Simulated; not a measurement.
# SiPF (triplet): SPW92, PBE, r2SCAN, PBE0, B3LYP over vertical spin and charge gaps and displaced geometries, cc-pVDZ, part 2 of 3

Gaussian basis; cc-pVDZ, all electrons in the functionals.

## 16. r2SCAN, charge 1, quartet

File in.yaml:

```yaml
crystal:
  periodic: [false, false, false]
  atoms:
    - {symbol: F, position_ang: [0.000000, -0.674306, 1.490349]}
    - {symbol: P, position_ang: [0.000000, 0.600388, 0.503498]}
    - {symbol: Si, position_ang: [0.000000, -0.205998, -1.563422]}
basis:
  gaussian: {orbitals: cc-pVDZ}
total_charge: 1
magnetization: {spin_polarized: true, initial_magnetization: 3}
hamiltonian: {xc: {name: r2SCAN}}
output: {forces: true}
```

On the command line:

```sh
> dft run in.yaml --threads 1 --pin off --events-out ev --progress --plain --max-ram 2393MiB
```

What it wrote:

```text
Functional definition: r2SCAN
  name "r2SCAN"
  cite "Furness, Kaplan, Ning, Perdew & Sun, J. Phys. Chem. Lett. 11, 8208 (2020) doi:10.1021/acs.jpclett.0c02405"
  cite "Furness, Kaplan, Ning, Perdew & Sun, J. Phys. Chem. Lett. 11, 9248 (2020) doi:10.1021/acs.jpclett.0c03077"
  parent r2scan
  parameter k0 = 0.174
  parameter k1 = 0.065
  parameter a1 = 4.9479
  exchange = r2scan_x(k0 = k0, k1 = k1, a1 = a1)
  correlation = r2scan_c
506 factors; integrals over basis functions are off by at most 8.2e-4 eV
mean field evaluation 1: about -19855.5453 eV, gradient 5.6e1 eV
mean field evaluation 2: about -19538.1455 eV, gradient 1.7e2 eV
mean field evaluation 4: about -19868.1563 eV, gradient 1.5e1 eV
mean field evaluation 8: about -19869.2922 eV, gradient 4.9e-1 eV
mean field evaluation 16: about -19869.2957 eV, gradient 5.8e-4 eV
mean field -19869.29566733 eV, -730.1831478820 hartree, gradient 7.4e-5 eV, S^2 3.755653; 0 other end points of the search recorded, 0 dependent functions left out
the calculation of the forces begins
reference -19869.29567647 eV, -730.1831482178 hartree; 20, 17 occupied and 30, 33 virtual orbitals, 506 factors
Total energy: -19869.29567647 eV, -730.1831482178 hartree
Atom 0 at     0.000000    -0.674306     1.490349 Å, force     0.000000     0.018071     0.029400 eV/Å
Atom 1 at     0.000000     0.600388     0.503498 Å, force    -0.000000     0.276274     0.793653 eV/Å
Atom 2 at     0.000000    -0.205998    -1.563422 Å, force     0.000000    -0.294346    -0.823053 eV/Å
Dipole moment:    -0.000000     0.221282    -0.685566 e Å
```

Run time: 6.5 s. Hardware: 1 thread of Intel Xeon at 2.50GHz, shared host.

From the report: ⟨S²⟩ of the determinant 3.756 (pure quartet: 3.75).

From charge 0, triplet: +201.5 kcal/mol.

## 17. r2SCAN, displaced geometry v1

File in.yaml:

```yaml
crystal:
  periodic: [false, false, false]
  atoms:
    - {symbol: F, position_ang: [-0.016627, -0.683432, 1.514120]}
    - {symbol: P, position_ang: [-0.017460, 0.575119, 0.516116]}
    - {symbol: Si, position_ang: [0.030504, -0.171957, -1.593417]}
basis:
  gaussian: {orbitals: cc-pVDZ}
magnetization: {spin_polarized: true, initial_magnetization: 2}
hamiltonian: {xc: {name: r2SCAN}}
```

Same command.

What it wrote (excerpt; [...] marks lines left out):

```text
Functional definition: r2SCAN
  name "r2SCAN"
  cite "Furness, Kaplan, Ning, Perdew & Sun, J. Phys. Chem. Lett. 11, 8208 (2020) doi:10.1021/acs.jpclett.0c02405"
  cite "Furness, Kaplan, Ning, Perdew & Sun, J. Phys. Chem. Lett. 11, 9248 (2020) doi:10.1021/acs.jpclett.0c03077"
  parent r2scan
[...]
506 factors; integrals over basis functions are off by at most 8.1e-4 eV
[...]
mean field -19878.02465892 eV, -730.5039324063 hartree, gradient 4.1e-6 eV, S^2 2.013059; 5 other end points of the search recorded, 0 dependent functions left out
reference -19878.02466723 eV, -730.5039327116 hartree; 20, 18 occupied and 30, 32 virtual orbitals, 506 factors
Total energy: -19878.02466723 eV, -730.5039327116 hartree
```

It took 18 s on 1 thread of Intel Xeon at 2.50GHz, shared host.

From the report: ⟨S²⟩ of the determinant 2.013 (pure triplet: 2.00).

From charge 0, triplet: +0.2 kcal/mol.

## 18. r2SCAN, displaced geometry v2

File in.yaml:

```yaml
crystal:
  periodic: [false, false, false]
  atoms:
    - {symbol: F, position_ang: [0.097177, -0.668975, 1.484520]}
    - {symbol: P, position_ang: [-0.067697, 0.614093, 0.509263]}
    - {symbol: Si, position_ang: [0.008923, -0.224717, -1.565837]}
basis:
  gaussian: {orbitals: cc-pVDZ}
magnetization: {spin_polarized: true, initial_magnetization: 2}
hamiltonian: {xc: {name: r2SCAN}}
output: {forces: true}
```

Launched as before.

What it wrote:

```text
Functional definition: r2SCAN
  name "r2SCAN"
  cite "Furness, Kaplan, Ning, Perdew & Sun, J. Phys. Chem. Lett. 11, 8208 (2020) doi:10.1021/acs.jpclett.0c02405"
  cite "Furness, Kaplan, Ning, Perdew & Sun, J. Phys. Chem. Lett. 11, 9248 (2020) doi:10.1021/acs.jpclett.0c03077"
  parent r2scan
  parameter k0 = 0.174
  parameter k1 = 0.065
  parameter a1 = 4.9479
  exchange = r2scan_x(k0 = k0, k1 = k1, a1 = a1)
  correlation = r2scan_c
506 factors; integrals over basis functions are off by at most 8.1e-4 eV
mean field evaluation 1: about -19877.1021 eV, gradient 1.7e1 eV
mean field evaluation 2: about -19872.4764 eV, gradient 4.1e1 eV
mean field evaluation 4: about -19878.0282 eV, gradient 1.6e0 eV
mean field evaluation 8: about -19878.0523 eV, gradient 5.7e-2 eV
mean field evaluation 16: about -19878.0523 eV, gradient 8.8e-5 eV
mean field evaluation 32: about -19877.9064 eV, gradient 3.8e-4 eV
mean field -19878.05230960 eV, -730.5049485499 hartree, gradient 6.2e-6 eV, S^2 2.012839; 5 other end points of the search recorded, 0 dependent functions left out
the calculation of the forces begins
reference -19878.05231792 eV, -730.5049488556 hartree; 20, 18 occupied and 30, 32 virtual orbitals, 506 factors
Total energy: -19878.05231792 eV, -730.5049488556 hartree
Atom 0 at     0.097177    -0.668975     1.484520 Å, force     0.145351    -1.128582     0.886437 eV/Å
Atom 1 at    -0.067697     0.614093     0.509263 Å, force    -0.147596     1.158659    -0.768276 eV/Å
Atom 2 at     0.008923    -0.224717    -1.565837 Å, force     0.002245    -0.030077    -0.118161 eV/Å
Dipole moment:    -0.014222     0.111224    -0.078439 e Å
```

Run time: 21 s. Hardware: 1 thread of Intel Xeon at 2.50GHz, shared host.

From the report: ⟨S²⟩ of the determinant 2.013 (pure triplet: 2.00).

From charge 0, triplet: -0.4 kcal/mol.

## 19. PBE0, charge 0, triplet

File in.yaml:

```yaml
crystal:
  periodic: [false, false, false]
  atoms:
    - {symbol: F, position_ang: [0.000000, -0.674306, 1.490349]}
    - {symbol: P, position_ang: [0.000000, 0.600388, 0.503498]}
    - {symbol: Si, position_ang: [0.000000, -0.205998, -1.563422]}
basis:
  gaussian: {orbitals: cc-pVDZ}
magnetization: {spin_polarized: true, initial_magnetization: 2}
hamiltonian: {xc: {name: PBE0}}
output: {orbitals: {seedname: orbitals}}
```

Launched as before.

What it wrote (excerpt; [...] marks lines left out):

```text
Functional definition: PBE0
  name "PBE0"
  cite "Adamo & Barone, J. Chem. Phys. 110, 6158 (1999) doi:10.1063/1.478522"
  cite "Perdew, Burke & Ernzerhof, Phys. Rev. Lett. 77, 3865 (1996) doi:10.1103/PhysRevLett.77.3865"
  parent pbe
[...]
506 factors; integrals over basis functions are off by at most 8.2e-4 eV
[...]
mean field -19871.26659517 eV, -730.2555781442 hartree, gradient 1.0e-5 eV, S^2 2.009134; 4 other end points of the search recorded, 0 dependent functions left out
reference -19871.26661581 eV, -730.2555789029 hartree; 20, 18 occupied and 30, 32 virtual orbitals, 506 factors
Total energy: -19871.26661581 eV, -730.2555789029 hartree
```

Run time: 8.5 s. Hardware: 1 thread of Intel Xeon at 2.50GHz, shared host.

From the report: ⟨S²⟩ of the determinant 2.009 (pure triplet: 2.00).

## 20. PBE0, charge 0, singlet

in.yaml: that of step 19 with these lines changed.

```diff
@@ -8,4 +8,4 @@
   gaussian: {orbitals: cc-pVDZ}
-magnetization: {spin_polarized: true, initial_magnetization: 2}
+magnetization: {spin_polarized: true, initial_magnetization: 0}
 hamiltonian: {xc: {name: PBE0}}
-output: {orbitals: {seedname: orbitals}}
+output: {forces: true, orbitals: {seedname: orbitals}}
```

The command is unchanged.

What it wrote (excerpt; [...] marks lines left out):

```text
Functional definition: PBE0
  name "PBE0"
  cite "Adamo & Barone, J. Chem. Phys. 110, 6158 (1999) doi:10.1063/1.478522"
  cite "Perdew, Burke & Ernzerhof, Phys. Rev. Lett. 77, 3865 (1996) doi:10.1103/PhysRevLett.77.3865"
  parent pbe
[...]
506 factors; integrals over basis functions are off by at most 8.2e-4 eV
[...]
reference -19871.67656444 eV, -730.2706442369 hartree; 19, 19 occupied and 31, 31 virtual orbitals, 506 factors
Total energy: -19871.67656444 eV, -730.2706442369 hartree
Atom 0 at     0.000000    -0.674306     1.490349 Å, force    -0.000000    -1.299379     0.902245 eV/Å
Atom 1 at     0.000000     0.600388     0.503498 Å, force     0.000000     0.948687    -1.965082 eV/Å
Atom 2 at     0.000000    -0.205998    -1.563422 Å, force    -0.000000     0.350692     1.062837 eV/Å
Dipole moment:    -0.000000    -0.002699    -0.347950 e Å
```

Run time: 14 s. Hardware: 1 thread of Intel Xeon at 2.50GHz, shared host.

From the report: ⟨S²⟩ of the determinant 0.000 (pure singlet: 0.00).

From charge 0, triplet: -9.5 kcal/mol.

## 21. PBE0, charge 0, quintet

in.yaml: that of step 20 with these lines changed.

```diff
@@ -8,4 +8,4 @@
   gaussian: {orbitals: cc-pVDZ}
-magnetization: {spin_polarized: true, initial_magnetization: 0}
+magnetization: {spin_polarized: true, initial_magnetization: 4}
 hamiltonian: {xc: {name: PBE0}}
-output: {forces: true, orbitals: {seedname: orbitals}}
+output: {orbitals: {seedname: orbitals}}
```

Same command.

What it wrote (excerpt; [...] marks lines left out):

```text
Functional definition: PBE0
  name "PBE0"
  cite "Adamo & Barone, J. Chem. Phys. 110, 6158 (1999) doi:10.1063/1.478522"
  cite "Perdew, Burke & Ernzerhof, Phys. Rev. Lett. 77, 3865 (1996) doi:10.1103/PhysRevLett.77.3865"
  parent pbe
[...]
506 factors; integrals over basis functions are off by at most 8.2e-4 eV
[...]
mean field -19869.62361108 eV, -730.1951995925 hartree, gradient 5.1e-5 eV, S^2 6.005015; 0 other end points of the search recorded, 0 dependent functions left out
reference -19869.62363160 eV, -730.1952003466 hartree; 21, 17 occupied and 29, 33 virtual orbitals, 506 factors
Total energy: -19869.62363160 eV, -730.1952003466 hartree
```

It took 11 s on 1 thread of Intel Xeon at 2.50GHz, shared host.

From the report: ⟨S²⟩ of the determinant 6.005 (pure quintet: 6.00).

From charge 0, triplet: +37.9 kcal/mol.

## 22. PBE0, charge 1, doublet

in.yaml: that of step 21 with these lines changed.

```diff
@@ -8,4 +8,5 @@
   gaussian: {orbitals: cc-pVDZ}
-magnetization: {spin_polarized: true, initial_magnetization: 4}
+total_charge: 1
+magnetization: {spin_polarized: true, initial_magnetization: 1}
 hamiltonian: {xc: {name: PBE0}}
-output: {orbitals: {seedname: orbitals}}
+output: {forces: true, orbitals: {seedname: orbitals}}
```

Same command.

What it wrote:

```text
Functional definition: PBE0
  name "PBE0"
  cite "Adamo & Barone, J. Chem. Phys. 110, 6158 (1999) doi:10.1063/1.478522"
  cite "Perdew, Burke & Ernzerhof, Phys. Rev. Lett. 77, 3865 (1996) doi:10.1103/PhysRevLett.77.3865"
  parent pbe
  parameter a = 0.25
  parameter kappa = 0.804
  parameter beta = 0.06672455060314922
  exchange = (1 - a)*pbe_x(kappa = kappa, mu = beta*pi^2/3) + a*exact_x
  correlation = pbe_c(beta = beta)
506 factors; integrals over basis functions are off by at most 8.2e-4 eV
mean field evaluation 1: about -19849.5660 eV, gradient 5.3e1 eV
mean field evaluation 2: about -19571.8917 eV, gradient 1.8e2 eV
mean field evaluation 4: about -19860.1634 eV, gradient 1.8e1 eV
mean field evaluation 8: about -19862.7328 eV, gradient 7.9e-1 eV
mean field evaluation 16: about -19862.7427 eV, gradient 2.9e-2 eV
mean field evaluation 32: about -19862.7733 eV, gradient 4.0e-1 eV
mean field evaluation 64: about -19862.9931 eV, gradient 5.3e-1 eV
mean field -19863.08028700 eV, -729.9547368677 hartree, gradient 7.3e-6 eV, S^2 0.782412; 5 other end points of the search recorded, 0 dependent functions left out
the calculation of the forces begins
reference -19863.08030601 eV, -729.9547375665 hartree; 19, 18 occupied and 31, 32 virtual orbitals, 506 factors
Total energy: -19863.08030601 eV, -729.9547375665 hartree
Atom 0 at     0.000000    -0.674306     1.490349 Å, force    -0.000000    -0.137156    -0.244856 eV/Å
Atom 1 at     0.000000     0.600388     0.503498 Å, force     0.000000     0.746858     1.252729 eV/Å
Atom 2 at     0.000000    -0.205998    -1.563422 Å, force     0.000000    -0.609701    -1.007873 eV/Å
Dipole moment:    -0.000000     0.095421    -0.862452 e Å
```

It took 11 s on 1 thread of Intel Xeon at 2.50GHz, shared host.

From the report: ⟨S²⟩ of the determinant 0.782 (pure doublet: 0.75).

From charge 0, triplet: +188.8 kcal/mol.

## 23. PBE0, charge 1, quartet

in.yaml: that of step 22 with these lines changed.

```diff
@@ -9,3 +9,3 @@
 total_charge: 1
-magnetization: {spin_polarized: true, initial_magnetization: 1}
+magnetization: {spin_polarized: true, initial_magnetization: 3}
 hamiltonian: {xc: {name: PBE0}}
```

Launched as before.

What it wrote:

```text
Functional definition: PBE0
  name "PBE0"
  cite "Adamo & Barone, J. Chem. Phys. 110, 6158 (1999) doi:10.1063/1.478522"
  cite "Perdew, Burke & Ernzerhof, Phys. Rev. Lett. 77, 3865 (1996) doi:10.1103/PhysRevLett.77.3865"
  parent pbe
  parameter a = 0.25
  parameter kappa = 0.804
  parameter beta = 0.06672455060314922
  exchange = (1 - a)*pbe_x(kappa = kappa, mu = beta*pi^2/3) + a*exact_x
  correlation = pbe_c(beta = beta)
506 factors; integrals over basis functions are off by at most 8.2e-4 eV
mean field evaluation 1: about -19850.1436 eV, gradient 5.3e1 eV
mean field evaluation 2: about -19576.0041 eV, gradient 1.8e2 eV
mean field evaluation 4: about -19862.0817 eV, gradient 7.5e0 eV
mean field evaluation 8: about -19862.3494 eV, gradient 2.4e-1 eV
mean field evaluation 16: about -19862.4592 eV, gradient 5.5e-4 eV
mean field -19862.45922278 eV, -729.9319131787 hartree, gradient 2.7e-5 eV, S^2 3.754980; 1 other end points of the search recorded, 0 dependent functions left out
the calculation of the forces begins
reference -19862.45924466 eV, -729.9319139828 hartree; 20, 17 occupied and 30, 33 virtual orbitals, 506 factors
Total energy: -19862.45924466 eV, -729.9319139828 hartree
Atom 0 at     0.000000    -0.674306     1.490349 Å, force    -0.000000     0.272751    -0.181044 eV/Å
Atom 1 at     0.000000     0.600388     0.503498 Å, force     0.000000     0.059756     1.080927 eV/Å
Atom 2 at     0.000000    -0.205998    -1.563422 Å, force     0.000000    -0.332507    -0.899883 eV/Å
Dipole moment:    -0.000000     0.241081    -0.709090 e Å
```

Run time: 4.1 s. Hardware: 1 thread of Intel Xeon at 2.50GHz, shared host.

From the report: ⟨S²⟩ of the determinant 3.755 (pure quartet: 3.75).

From charge 0, triplet: +203.1 kcal/mol.

## 24. PBE0, displaced geometry v1

File in.yaml:

```yaml
crystal:
  periodic: [false, false, false]
  atoms:
    - {symbol: F, position_ang: [-0.016627, -0.683432, 1.514120]}
    - {symbol: P, position_ang: [-0.017460, 0.575119, 0.516116]}
    - {symbol: Si, position_ang: [0.030504, -0.171957, -1.593417]}
basis:
  gaussian: {orbitals: cc-pVDZ}
magnetization: {spin_polarized: true, initial_magnetization: 2}
hamiltonian: {xc: {name: PBE0}}
output: {orbitals: {seedname: orbitals}}
```

Launched as before.

What it wrote (excerpt; [...] marks lines left out):

```text
Functional definition: PBE0
  name "PBE0"
  cite "Adamo & Barone, J. Chem. Phys. 110, 6158 (1999) doi:10.1063/1.478522"
  cite "Perdew, Burke & Ernzerhof, Phys. Rev. Lett. 77, 3865 (1996) doi:10.1103/PhysRevLett.77.3865"
  parent pbe
[...]
506 factors; integrals over basis functions are off by at most 8.1e-4 eV
[...]
mean field -19871.25518946 eV, -730.2551589922 hartree, gradient 6.1e-6 eV, S^2 2.009210; 3 other end points of the search recorded, 0 dependent functions left out
reference -19871.25521020 eV, -730.2551597542 hartree; 20, 18 occupied and 30, 32 virtual orbitals, 506 factors
Total energy: -19871.25521020 eV, -730.2551597542 hartree
```

Run time: 6.5 s. Hardware: 1 thread of Intel Xeon at 2.50GHz, shared host.

From the report: ⟨S²⟩ of the determinant 2.009 (pure triplet: 2.00).

From charge 0, triplet: +0.3 kcal/mol.

## 25. PBE0, displaced geometry v2

File in.yaml:

```yaml
crystal:
  periodic: [false, false, false]
  atoms:
    - {symbol: F, position_ang: [0.097177, -0.668975, 1.484520]}
    - {symbol: P, position_ang: [-0.067697, 0.614093, 0.509263]}
    - {symbol: Si, position_ang: [0.008923, -0.224717, -1.565837]}
basis:
  gaussian: {orbitals: cc-pVDZ}
magnetization: {spin_polarized: true, initial_magnetization: 2}
hamiltonian: {xc: {name: PBE0}}
output: {forces: true, orbitals: {seedname: orbitals}}
```

The command is unchanged.

What it wrote:

```text
Functional definition: PBE0
  name "PBE0"
  cite "Adamo & Barone, J. Chem. Phys. 110, 6158 (1999) doi:10.1063/1.478522"
  cite "Perdew, Burke & Ernzerhof, Phys. Rev. Lett. 77, 3865 (1996) doi:10.1103/PhysRevLett.77.3865"
  parent pbe
  parameter a = 0.25
  parameter kappa = 0.804
  parameter beta = 0.06672455060314922
  exchange = (1 - a)*pbe_x(kappa = kappa, mu = beta*pi^2/3) + a*exact_x
  correlation = pbe_c(beta = beta)
506 factors; integrals over basis functions are off by at most 8.1e-4 eV
mean field evaluation 1: about -19870.2228 eV, gradient 1.6e1 eV
mean field evaluation 2: about -19868.3379 eV, gradient 3.0e1 eV
mean field evaluation 4: about -19871.1762 eV, gradient 5.5e-1 eV
mean field evaluation 8: about -19871.2823 eV, gradient 1.1e-1 eV
mean field evaluation 16: about -19871.2824 eV, gradient 4.1e-4 eV
mean field evaluation 32: about -19871.1597 eV, gradient 1.3e0 eV
mean field -19871.28242389 eV, -730.2561598390 hartree, gradient 1.1e-5 eV, S^2 2.009086; 3 other end points of the search recorded, 0 dependent functions left out
the calculation of the forces begins
reference -19871.28244454 eV, -730.2561605979 hartree; 20, 18 occupied and 30, 32 virtual orbitals, 506 factors
Total energy: -19871.28244454 eV, -730.2561605979 hartree
Atom 0 at     0.097177    -0.668975     1.484520 Å, force     0.121654    -0.946930     0.717452 eV/Å
Atom 1 at    -0.067697     0.614093     0.509263 Å, force    -0.124779     0.980697    -0.637443 eV/Å
Atom 2 at     0.008923    -0.224717    -1.565837 Å, force     0.003125    -0.033767    -0.080009 eV/Å
Dipole moment:    -0.015648     0.119137    -0.120043 e Å
```

It took 7.5 s on 1 thread of Intel Xeon at 2.50GHz, shared host.

From the report: ⟨S²⟩ of the determinant 2.009 (pure triplet: 2.00).

From charge 0, triplet: -0.4 kcal/mol.

## 26. B3LYP, charge 0, triplet

File in.yaml:

```yaml
crystal:
  periodic: [false, false, false]
  atoms:
    - {symbol: F, position_ang: [0.000000, -0.674306, 1.490349]}
    - {symbol: P, position_ang: [0.000000, 0.600388, 0.503498]}
    - {symbol: Si, position_ang: [0.000000, -0.205998, -1.563422]}
basis:
  gaussian: {orbitals: cc-pVDZ}
magnetization: {spin_polarized: true, initial_magnetization: 2}
hamiltonian: {xc: {name: B3LYP}}
```

Same command.

What it wrote (excerpt; [...] marks lines left out):

```text
Functional definition: B3LYP
  name "B3LYP"
  cite "Stephens, Devlin, Chabalowski & Frisch, J. Phys. Chem. 98, 11623 (1994) doi:10.1021/j100096a001"
  cite "Becke, Phys. Rev. A 38, 3098 (1988) doi:10.1103/PhysRevA.38.3098"
  cite "Lee, Yang & Parr, Phys. Rev. B 37, 785 (1988) doi:10.1103/PhysRevB.37.785"
  cite "Vosko, Wilk & Nusair, Can. J. Phys. 58, 1200 (1980) doi:10.1139/p80-159"
[...]
506 factors; integrals over basis functions are off by at most 8.2e-4 eV
[...]
mean field -19881.55332044 eV, -730.6336083252 hartree, gradient 3.6e-6 eV, S^2 2.006290; 5 other end points of the search recorded, 0 dependent functions left out
reference -19881.55350765 eV, -730.6336152053 hartree; 20, 18 occupied and 30, 32 virtual orbitals, 506 factors
Total energy: -19881.55350765 eV, -730.6336152053 hartree
```

Run time: 11 s. Hardware: 1 thread of Intel Xeon at 2.50GHz, shared host.

From the report: ⟨S²⟩ of the determinant 2.006 (pure triplet: 2.00).

## 27. B3LYP, charge 0, singlet

in.yaml: that of step 26 with these lines changed.

```diff
@@ -8,3 +8,3 @@
   gaussian: {orbitals: cc-pVDZ}
-magnetization: {spin_polarized: true, initial_magnetization: 2}
+magnetization: {spin_polarized: true, initial_magnetization: 0}
 hamiltonian: {xc: {name: B3LYP}}
```

Launched as before.

What it wrote (excerpt; [...] marks lines left out):

```text
Functional definition: B3LYP
  name "B3LYP"
  cite "Stephens, Devlin, Chabalowski & Frisch, J. Phys. Chem. 98, 11623 (1994) doi:10.1021/j100096a001"
  cite "Becke, Phys. Rev. A 38, 3098 (1988) doi:10.1103/PhysRevA.38.3098"
  cite "Lee, Yang & Parr, Phys. Rev. B 37, 785 (1988) doi:10.1103/PhysRevB.37.785"
  cite "Vosko, Wilk & Nusair, Can. J. Phys. 58, 1200 (1980) doi:10.1139/p80-159"
[...]
506 factors; integrals over basis functions are off by at most 8.2e-4 eV
[...]
mean field -19882.08506864 eV, -730.6531497113 hartree, gradient 7.2e-6 eV, S^2 0.000000; 3 other end points of the search recorded, 0 dependent functions left out
reference -19882.08525045 eV, -730.6531563925 hartree; 19, 19 occupied and 31, 31 virtual orbitals, 506 factors
Total energy: -19882.08525045 eV, -730.6531563925 hartree
```

It took 9 s on 1 thread of Intel Xeon at 2.50GHz, shared host.

From the report: ⟨S²⟩ of the determinant 0.000 (pure singlet: 0.00).

From charge 0, triplet: -12.3 kcal/mol.

## 28. B3LYP, charge 0, quintet

in.yaml: that of step 27 with these lines changed.

```diff
@@ -8,3 +8,3 @@
   gaussian: {orbitals: cc-pVDZ}
-magnetization: {spin_polarized: true, initial_magnetization: 0}
+magnetization: {spin_polarized: true, initial_magnetization: 4}
 hamiltonian: {xc: {name: B3LYP}}
```

The command is unchanged.

What it wrote (excerpt; [...] marks lines left out):

```text
Functional definition: B3LYP
  name "B3LYP"
  cite "Stephens, Devlin, Chabalowski & Frisch, J. Phys. Chem. 98, 11623 (1994) doi:10.1021/j100096a001"
  cite "Becke, Phys. Rev. A 38, 3098 (1988) doi:10.1103/PhysRevA.38.3098"
  cite "Lee, Yang & Parr, Phys. Rev. B 37, 785 (1988) doi:10.1103/PhysRevB.37.785"
  cite "Vosko, Wilk & Nusair, Can. J. Phys. 58, 1200 (1980) doi:10.1139/p80-159"
[...]
506 factors; integrals over basis functions are off by at most 8.2e-4 eV
[...]
mean field -19879.72556850 eV, -730.5664396803 hartree, gradient 2.5e-5 eV, S^2 6.003519; 0 other end points of the search recorded, 0 dependent functions left out
reference -19879.72574597 eV, -730.5664462023 hartree; 21, 17 occupied and 29, 33 virtual orbitals, 506 factors
Total energy: -19879.72574597 eV, -730.5664462023 hartree
```

It took 9.6 s on 1 thread of Intel Xeon at 2.50GHz, shared host.

From the report: ⟨S²⟩ of the determinant 6.004 (pure quintet: 6.00).

From charge 0, triplet: +42.1 kcal/mol.

(Continued in part 3 of 3.)
